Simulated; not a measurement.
# AlBH₃ (doublet): PBE, r2SCAN, PBE0, B3LYP, wB97M-V, B2PLYP, RPA-PBE over vertical spin and charge gaps, cc-pVTZ

Aim: run AlBH₃ (doublet) with these functionals over vertical spin and charge gaps, and hold them against the top wave-function level at the same points.

The runs use an electronic-structure code, Gaussian basis; cc-pVTZ, all electrons in the functionals, frozen cores in the correlation of double hybrids and RPA.

To be run: PBE, r2SCAN, PBE0, B3LYP, wB97M-V, B2PLYP, RPA-PBE, at charge 0, doublet; charge 0, quartet; charge 1, singlet; charge 1, triplet.

7 further runs of the same task are left out: 3 for a known fault of the program, 4 set aside as unsound or not needed. Runs told in other sessions of the task aren't counted.

## (1) What is computed

The geometry is a PBE0/def2-TZVP stationary point (not a proven minimum).

5 atoms, charge 0, spin multiplicity 2.

Atoms are counted from 1 here; the program's logs count them from 0.

Bond lengths: B1–Al2 2.037 Å, B1–H3 1.188 Å, Al2–H4 1.587 Å, Al2–H5 1.587 Å. Angles: Al2–B1–H3 180.0°, B1–Al2–H4 118.5°, B1–Al2–H5 118.5°, H4–Al2–H5 123.1°.

As a file:

```xyz
5

B     0.0000    0.0000    1.4549
Al    0.0000    0.0000   -0.5817
H     0.0000    0.0000    2.6434
H     0.0000    1.3952   -1.3382
H     0.0000   -1.3952   -1.3382
```

No dispersion term is added; wB97M-V holds VV10 nonlocal correlation. B3LYP takes the VWN-RPA correlation.

The geometry shown and the zero of energy belong to the point charge 0, doublet. The yardstick, UCCSDT(Q), and other wave-function levels (R restricted, U unrestricted, valence and pair active spaces) come from earlier runs.

## (2) PBE, charge 0, doublet

in.yaml reads:

```yaml
crystal:
  periodic: [false, false, false]
  atoms:
    - {symbol: B, position_ang: [0.000000, 0.000000, 1.454926]}
    - {symbol: Al, position_ang: [0.000000, 0.000000, -0.581725]}
    - {symbol: H, position_ang: [0.000000, 0.000000, 2.643356]}
    - {symbol: H, position_ang: [0.000000, 1.395223, -1.338228]}
    - {symbol: H, position_ang: [0.000000, -1.395223, -1.338228]}
basis:
  gaussian: {orbitals: cc-pVTZ}
magnetization: {spin_polarized: true, initial_magnetization: 1}
hamiltonian: {xc: {name: PBE}}
output: {orbitals: {seedname: orbitals}}
```

Command:

```
$ dft run in.yaml --threads 2 --pin off --events-out ev --progress --plain --max-ram 15360MiB --backend cuda --devices 0, --max-vram 18GiB
```

Standard output, shortened:

```text
Functional definition: PBE
  name "PBE"
  cite "Perdew, Burke & Ernzerhof, Phys. Rev. Lett. 77, 3865 (1996) doi:10.1103/PhysRevLett.77.3865"
  parent pbe
[...]
665 factors; their error is unknown
[...]
mean field -7313.89115344 eV, -268.7805423555 hartree, gradient 3.1e-5 eV, S^2 0.753992; 4 other end points of the search recorded, 0 dependent functions left out
reference -7313.89119617 eV, -268.7805439257 hartree; 11, 10 occupied and 95, 96 virtual orbitals, 665 factors
Total energy: -7313.89119617 eV, -268.7805439257 hartree
```

Wall time 1.9 s (1 × H100 (card shared with other runs) with 2 threads of AMD EPYC 7R13, shared host); peak host memory 0.77 GiB.

From the report: ⟨S²⟩ of the determinant 0.754 (pure doublet: 0.75).

## (3) PBE, charge 0, quartet

in.yaml: that of step 2 with these lines changed.

```diff
@@ -10,3 +10,3 @@
   gaussian: {orbitals: cc-pVTZ}
-magnetization: {spin_polarized: true, initial_magnetization: 1}
+magnetization: {spin_polarized: true, initial_magnetization: 3}
 hamiltonian: {xc: {name: PBE}}
```

Launched as before.

Standard output, shortened:

```text
Functional definition: PBE
  name "PBE"
  cite "Perdew, Burke & Ernzerhof, Phys. Rev. Lett. 77, 3865 (1996) doi:10.1103/PhysRevLett.77.3865"
  parent pbe
[...]
665 factors; their error is unknown
[...]
mean field -7311.08270664 eV, -268.6773338393 hartree, gradient 8.1e-6 eV, S^2 3.754670; 3 other end points of the search recorded, 0 dependent functions left out
reference -7311.08275015 eV, -268.6773354381 hartree; 12, 9 occupied and 94, 97 virtual orbitals, 665 factors
Total energy: -7311.08275015 eV, -268.6773354381 hartree
```

Wall time 1.9 s (1 × H100 (card shared with other runs) with 2 threads of AMD EPYC 7R13, shared host); peak host memory 0.77 GiB.

From the report: ⟨S²⟩ of the determinant 3.755 (pure quartet: 3.75).

From charge 0, doublet: +2.808 eV.

## (4) PBE, charge 1, singlet

in.yaml: that of step 3 with these lines changed.

```diff
@@ -10,3 +10,3 @@
   gaussian: {orbitals: cc-pVTZ}
-magnetization: {spin_polarized: true, initial_magnetization: 3}
+total_charge: 1
 hamiltonian: {xc: {name: PBE}}
```

Command:

```
$ dft run in.yaml --threads 1 --pin off --events-out ev --progress --plain --max-ram 2560MiB --backend cpu
```

Standard output, shortened:

```text
Functional definition: PBE
  name "PBE"
  cite "Perdew, Burke & Ernzerhof, Phys. Rev. Lett. 77, 3865 (1996) doi:10.1103/PhysRevLett.77.3865"
  parent pbe
[...]
665 factors; their error is unknown
[...]
mean field -7305.76212801 eV, -268.4818061808 hartree, gradient 2.5e-5 eV, S^2 0.000000; 0 other end points of the search recorded, 0 dependent functions left out
reference -7305.76217076 eV, -268.4818077521 hartree; 10, 10 occupied and 96, 96 virtual orbitals, 665 factors
Total energy: -7305.76217076 eV, -268.4818077521 hartree
```

Run time: 0.81 s. Hardware: 1 thread of AMD EPYC 7R13, shared host; peak memory 0.28 GiB.

From charge 0, doublet: +8.129 eV.

## (5) PBE, charge 1, triplet

in.yaml: that of step 4 with these lines changed.

```diff
@@ -11,2 +11,3 @@
 total_charge: 1
+magnetization: {spin_polarized: true, initial_magnetization: 2}
 hamiltonian: {xc: {name: PBE}}
```

Command:

```
$ dft run in.yaml --threads 2 --pin off --events-out ev --progress --plain --max-ram 15360MiB --backend cuda --devices 0, --max-vram 18GiB
```

Standard output, shortened:

```text
Functional definition: PBE
  name "PBE"
  cite "Perdew, Burke & Ernzerhof, Phys. Rev. Lett. 77, 3865 (1996) doi:10.1103/PhysRevLett.77.3865"
  parent pbe
[...]
665 factors; their error is unknown
[...]
mean field -7303.45920771 eV, -268.3971754207 hartree, gradient 7.7e-6 eV, S^2 2.004028; 13 other end points of the search recorded, 0 dependent functions left out
reference -7303.45925269 eV, -268.3971770740 hartree; 11, 9 occupied and 95, 97 virtual orbitals, 665 factors
Total energy: -7303.45925269 eV, -268.3971770740 hartree
```

Run time: 2.1 s. Hardware: 1 × H100 (card shared with other runs) with 2 threads of AMD EPYC 7R13, shared host; peak host memory 0.78 GiB.

From the report: ⟨S²⟩ of the determinant 2.004 (pure triplet: 2.00).

From charge 0, doublet: +10.432 eV.

## (6) r2SCAN, charge 0, doublet

in.yaml: that of step 5 with these lines changed.

```diff
@@ -10,5 +10,4 @@
   gaussian: {orbitals: cc-pVTZ}
-total_charge: 1
-magnetization: {spin_polarized: true, initial_magnetization: 2}
-hamiltonian: {xc: {name: PBE}}
-output: {orbitals: {seedname: orbitals}}
+magnetization: {spin_polarized: true, initial_magnetization: 1}
+hamiltonian: {xc: {name: r2SCAN}}
+output: {forces: true}
```

Launched as before.

Standard output:

```text
Functional definition: r2SCAN
  name "r2SCAN"
  cite "Furness, Kaplan, Ning, Perdew & Sun, J. Phys. Chem. Lett. 11, 8208 (2020) doi:10.1021/acs.jpclett.0c02405"
  cite "Furness, Kaplan, Ning, Perdew & Sun, J. Phys. Chem. Lett. 11, 9248 (2020) doi:10.1021/acs.jpclett.0c03077"
  parent r2scan
  parameter k0 = 0.174
  parameter k1 = 0.065
  parameter a1 = 4.9479
  exchange = r2scan_x(k0 = k0, k1 = k1, a1 = a1)
  correlation = r2scan_c
665 factors; their error is unknown
mean field evaluation 1: about -7316.8414 eV, gradient 1.1e1 eV
mean field evaluation 2: about -7317.4939 eV, gradient 6.6e0 eV
mean field evaluation 4: about -7317.8290 eV, gradient 3.6e-1 eV
mean field evaluation 8: about -7317.8161 eV, gradient 1.8e-1 eV
mean field evaluation 16: about -7317.8162 eV, gradient 5.1e-5 eV
mean field evaluation 32: about -7317.6616 eV, gradient 3.9e0 eV
mean field -7317.81617391 eV, -268.9247841974 hartree, gradient 2.5e-5 eV, S^2 0.757149; 4 other end points of the search recorded, 0 dependent functions left out
the calculation of the forces begins
reference -7317.81619064 eV, -268.9247848119 hartree; 11, 10 occupied and 95, 96 virtual orbitals, 665 factors
Total energy: -7317.81619064 eV, -268.9247848119 hartree
Atom 0 at     0.000000     0.000000     1.454926 Å, force     0.000000     0.000000     0.061339 eV/Å
Atom 1 at     0.000000     0.000000    -0.581725 Å, force    -0.000000    -0.000000     0.008080 eV/Å
Atom 2 at     0.000000     0.000000     2.643356 Å, force     0.000000    -0.000000    -0.032381 eV/Å
Atom 3 at     0.000000     1.395223    -1.338228 Å, force     0.000000     0.016532    -0.018519 eV/Å
Atom 4 at     0.000000    -1.395223    -1.338228 Å, force     0.000000    -0.016532    -0.018519 eV/Å
Dipole moment:     0.000000     0.000000     0.179661 e Å
```

It took 5.5 s on 1 × H100 (card shared with other runs) with 2 threads of AMD EPYC 7R13, shared host; peak host memory 0.8 GiB.

From the report: ⟨S²⟩ of the determinant 0.757 (pure doublet: 0.75).

## (7) r2SCAN, charge 0, quartet

in.yaml: that of step 6 with these lines changed.

```diff
@@ -10,4 +10,3 @@
   gaussian: {orbitals: cc-pVTZ}
-magnetization: {spin_polarized: true, initial_magnetization: 1}
+magnetization: {spin_polarized: true, initial_magnetization: 3}
 hamiltonian: {xc: {name: r2SCAN}}
-output: {forces: true}
```

The command is unchanged.

Standard output, shortened:

```text
Functional definition: r2SCAN
  name "r2SCAN"
  cite "Furness, Kaplan, Ning, Perdew & Sun, J. Phys. Chem. Lett. 11, 8208 (2020) doi:10.1021/acs.jpclett.0c02405"
  cite "Furness, Kaplan, Ning, Perdew & Sun, J. Phys. Chem. Lett. 11, 9248 (2020) doi:10.1021/acs.jpclett.0c03077"
  parent r2scan
[...]
665 factors; their error is unknown
[...]
mean field -7315.09582924 eV, -268.8248133745 hartree, gradient 4.0e-5 eV, S^2 3.759925; 3 other end points of the search recorded, 0 dependent functions left out
reference -7315.09584605 eV, -268.8248139922 hartree; 12, 9 occupied and 94, 97 virtual orbitals, 665 factors
Total energy: -7315.09584605 eV, -268.8248139922 hartree
```

Wall time 3 s (1 × H100 (card shared with other runs) with 2 threads of AMD EPYC 7R13, shared host); peak host memory 0.8 GiB.

From the report: ⟨S²⟩ of the determinant 3.760 (pure quartet: 3.75).

From charge 0, doublet: +2.720 eV.

## (8) r2SCAN, charge 1, singlet

in.yaml: that of step 7 with these lines changed.

```diff
@@ -10,3 +10,4 @@
   gaussian: {orbitals: cc-pVTZ}
-magnetization: {spin_polarized: true, initial_magnetization: 3}
+total_charge: 1
 hamiltonian: {xc: {name: r2SCAN}}
+output: {forces: true}
```

Command:

```
$ dft run in.yaml --threads 1 --pin off --events-out ev --progress --plain --max-ram 2560MiB --backend cpu
```

Standard output, shortened:

```text
Functional definition: r2SCAN
  name "r2SCAN"
  cite "Furness, Kaplan, Ning, Perdew & Sun, J. Phys. Chem. Lett. 11, 8208 (2020) doi:10.1021/acs.jpclett.0c02405"
  cite "Furness, Kaplan, Ning, Perdew & Sun, J. Phys. Chem. Lett. 11, 9248 (2020) doi:10.1021/acs.jpclett.0c03077"
  parent r2scan
[...]
665 factors; their error is unknown
[...]
Atom 1 at     0.000000     0.000000    -0.581725 Å, force     0.000000    -0.000000    -2.549053 eV/Å
Atom 2 at     0.000000     0.000000     2.643356 Å, force     0.000000    -0.000000    -0.139680 eV/Å
Atom 3 at     0.000000     1.395223    -1.338228 Å, force    -0.000000    -0.006469     0.365525 eV/Å
Atom 4 at     0.000000    -1.395223    -1.338228 Å, force     0.000000     0.006469     0.365525 eV/Å
Dipole moment:     0.000000     0.000000     0.796038 e Å
```

It took 1.8 s on 1 thread of AMD EPYC 7R13, shared host; peak memory 0.28 GiB.

From charge 0, doublet: +8.256 eV.

## (9) r2SCAN, charge 1, triplet

in.yaml: that of step 8 with these lines changed.

```diff
@@ -11,2 +11,3 @@
 total_charge: 1
+magnetization: {spin_polarized: true, initial_magnetization: 2}
 hamiltonian: {xc: {name: r2SCAN}}
```

Command:

```
$ dft run in.yaml --threads 2 --pin off --events-out ev --progress --plain --max-ram 15360MiB --backend cuda --devices 0, --max-vram 18GiB
```

Standard output:

```text
Functional definition: r2SCAN
  name "r2SCAN"
  cite "Furness, Kaplan, Ning, Perdew & Sun, J. Phys. Chem. Lett. 11, 8208 (2020) doi:10.1021/acs.jpclett.0c02405"
  cite "Furness, Kaplan, Ning, Perdew & Sun, J. Phys. Chem. Lett. 11, 9248 (2020) doi:10.1021/acs.jpclett.0c03077"
  parent r2scan
  parameter k0 = 0.174
  parameter k1 = 0.065
  parameter a1 = 4.9479
  exchange = r2scan_x(k0 = k0, k1 = k1, a1 = a1)
  correlation = r2scan_c
665 factors; their error is unknown
mean field evaluation 1: about -7304.3517 eV, gradient 1.7e1 eV
mean field evaluation 2: about -7294.0078 eV, gradient 3.1e1 eV
mean field evaluation 4: about -7305.8592 eV, gradient 1.1e1 eV
mean field evaluation 8: about -7307.3544 eV, gradient 2.7e-1 eV
mean field evaluation 16: about -7307.3409 eV, gradient 1.8e-3 eV
mean field evaluation 32: about -7306.9973 eV, gradient 2.6e-1 eV
mean field evaluation 64: about -7306.7827 eV, gradient 1.4e-5 eV
mean field evaluation 96: about -7307.2118 eV, gradient 9.9e-1 eV
mean field -7307.34088495 eV, -268.5398244282 hartree, gradient 8.6e-6 eV, S^2 2.011900; 12 other end points of the search recorded, 0 dependent functions left out
the calculation of the forces begins
reference -7307.34090220 eV, -268.5398250622 hartree; 11, 9 occupied and 95, 97 virtual orbitals, 665 factors
Total energy: -7307.34090220 eV, -268.5398250622 hartree
Atom 0 at     0.000000     0.000000     1.454926 Å, force    -0.000000    -0.000000     0.896365 eV/Å
Atom 1 at     0.000000     0.000000    -0.581725 Å, force     0.000000    -0.000000    -1.973469 eV/Å
Atom 2 at     0.000000     0.000000     2.643356 Å, force     0.000000    -0.000000     0.100754 eV/Å
Atom 3 at     0.000000     1.395223    -1.338228 Å, force    -0.000000     0.522504     0.488175 eV/Å
Atom 4 at     0.000000    -1.395223    -1.338228 Å, force    -0.000000    -0.522504     0.488175 eV/Å
Dipole moment:     0.000000     0.000000     0.230090 e Å
```

Wall time 2.9 s (1 × H100 (card shared with other runs) with 2 threads of AMD EPYC 7R13, shared host); peak host memory 0.8 GiB.

From the report: ⟨S²⟩ of the determinant 2.012 (pure triplet: 2.00).

From charge 0, doublet: +10.475 eV.

## (10) PBE0, charge 0, doublet

in.yaml: that of step 9 with these lines changed.

```diff
@@ -10,5 +10,4 @@
   gaussian: {orbitals: cc-pVTZ}
-total_charge: 1
-magnetization: {spin_polarized: true, initial_magnetization: 2}
-hamiltonian: {xc: {name: r2SCAN}}
-output: {forces: true}
+magnetization: {spin_polarized: true, initial_magnetization: 1}
+hamiltonian: {xc: {name: PBE0}}
+output: {forces: true, orbitals: {seedname: orbitals}}
```

Same command.

Standard output, shortened:

```text
Functional definition: PBE0
  name "PBE0"
  cite "Adamo & Barone, J. Chem. Phys. 110, 6158 (1999) doi:10.1063/1.478522"
  cite "Perdew, Burke & Ernzerhof, Phys. Rev. Lett. 77, 3865 (1996) doi:10.1103/PhysRevLett.77.3865"
  parent pbe
[...]
677 factors; their error is unknown
[...]
mean field -7314.85174228 eV, -268.8158433441 hartree, gradient 1.0e-5 eV, S^2 0.754518; 1 other end points of the search recorded, 0 dependent functions left out
[...]
Atom 1 at     0.000000     0.000000    -0.581725 Å, force     0.000000    -0.000000    -0.007804 eV/Å
Atom 2 at     0.000000     0.000000     2.643356 Å, force     0.000000     0.000000    -0.014113 eV/Å
Atom 3 at     0.000000     1.395223    -1.338228 Å, force    -0.000000     0.031143    -0.017398 eV/Å
Atom 4 at     0.000000    -1.395223    -1.338228 Å, force    -0.000000    -0.031143    -0.017398 eV/Å
Dipole moment:     0.000000     0.000000     0.188094 e Å
```

Run time: 3.8 s. Hardware: 1 × H100 (card shared with other runs) with 2 threads of AMD EPYC 7R13, shared host; peak host memory 0.8 GiB.

From the report: ⟨S²⟩ of the determinant 0.755 (pure doublet: 0.75).

## (11) PBE0, charge 0, quartet

in.yaml: that of step 10 with these lines changed.

```diff
@@ -10,4 +10,4 @@
   gaussian: {orbitals: cc-pVTZ}
-magnetization: {spin_polarized: true, initial_magnetization: 1}
+magnetization: {spin_polarized: true, initial_magnetization: 3}
 hamiltonian: {xc: {name: PBE0}}
-output: {forces: true, orbitals: {seedname: orbitals}}
+output: {orbitals: {seedname: orbitals}}
```

Same command.

Standard output, shortened:

```text
Functional definition: PBE0
  name "PBE0"
  cite "Adamo & Barone, J. Chem. Phys. 110, 6158 (1999) doi:10.1063/1.478522"
  cite "Perdew, Burke & Ernzerhof, Phys. Rev. Lett. 77, 3865 (1996) doi:10.1103/PhysRevLett.77.3865"
  parent pbe
[...]
677 factors; their error is unknown
[...]
mean field -7311.92346770 eV, -268.7082312383 hartree, gradient 6.6e-5 eV, S^2 3.755367; 0 other end points of the search recorded, 0 dependent functions left out
reference -7311.92350056 eV, -268.7082324459 hartree; 12, 9 occupied and 94, 97 virtual orbitals, 677 factors
Total energy: -7311.92350056 eV, -268.7082324459 hartree
```

It took 2.2 s on 1 × H100 (card shared with other runs) with 2 threads of AMD EPYC 7R13, shared host; peak host memory 0.78 GiB.

From the report: ⟨S²⟩ of the determinant 3.755 (pure quartet: 3.75).

From charge 0, doublet: +2.928 eV.

## (12) PBE0, charge 1, singlet

in.yaml: that of step 11 with these lines changed.

```diff
@@ -10,4 +10,4 @@
   gaussian: {orbitals: cc-pVTZ}
-magnetization: {spin_polarized: true, initial_magnetization: 3}
+total_charge: 1
 hamiltonian: {xc: {name: PBE0}}
-output: {orbitals: {seedname: orbitals}}
+output: {forces: true, orbitals: {seedname: orbitals}}
```

Command:

```
$ dft run in.yaml --threads 1 --pin off --events-out ev --progress --plain --max-ram 2560MiB --backend cpu
```

Standard output, shortened:

```text
Functional definition: PBE0
  name "PBE0"
  cite "Adamo & Barone, J. Chem. Phys. 110, 6158 (1999) doi:10.1063/1.478522"
  cite "Perdew, Burke & Ernzerhof, Phys. Rev. Lett. 77, 3865 (1996) doi:10.1103/PhysRevLett.77.3865"
  parent pbe
[...]
677 factors; their error is unknown
[...]
mean field -7306.69287492 eV, -268.5160104991 hartree, gradient 3.3e-5 eV, S^2 0.000000; 0 other end points of the search recorded, 0 dependent functions left out
[...]
Atom 1 at     0.000000     0.000000    -0.581725 Å, force     0.000000    -0.000000    -2.733629 eV/Å
Atom 2 at     0.000000     0.000000     2.643356 Å, force     0.000000     0.000000    -0.093600 eV/Å
Atom 3 at     0.000000     1.395223    -1.338228 Å, force    -0.000000     0.005649     0.398907 eV/Å
Atom 4 at     0.000000    -1.395223    -1.338228 Å, force    -0.000000    -0.005649     0.398907 eV/Å
Dipole moment:     0.000000     0.000000     0.848848 e Å
```

Wall time 1.3 s (1 thread of AMD EPYC 7R13, shared host); peak memory 0.28 GiB.

From charge 0, doublet: +8.159 eV.

(Continued in part 2 of 3.)
